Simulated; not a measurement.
According to plane-wave PAW HSE06, AlN in the zinc blende structure (F-43m) relaxes to a = 4.365 Å. Al has 4 nearest neighbours from 1.89 Å (tetrahedral); N has 4 nearest neighbours from 1.89 Å (tetrahedral).

It is gapped at this level: 4.56 eV (indirect). The valence maximum lies at Γ and the conduction minimum at X (3 equivalent valleys).

The bulk modulus is 212 GPa. Bader charges are Al +2.47, N -2.47 e.

Measured, for comparison: gap (eV) 5.34 [temperature not stated; as given in Daiki Deguchi, Kazunori Sato, Hiori Kino et al., Japanese Journal of Applied Physics (2016), arXiv:1512.06930] against 4.56. The calculation is for a static lattice.

The HSE06 relaxation kept the symmetry of its start. The hybrid was solved on a coarse mesh, the path and, where they were found, the r²SCAN edge points; its band edges are the extreme levels among these.

Potentials: the earlier of the program's two PAW sets. The files were generated under PBE; for other functionals the program regenerates the frozen cores, and for LDA and PBEsol the local potential too.
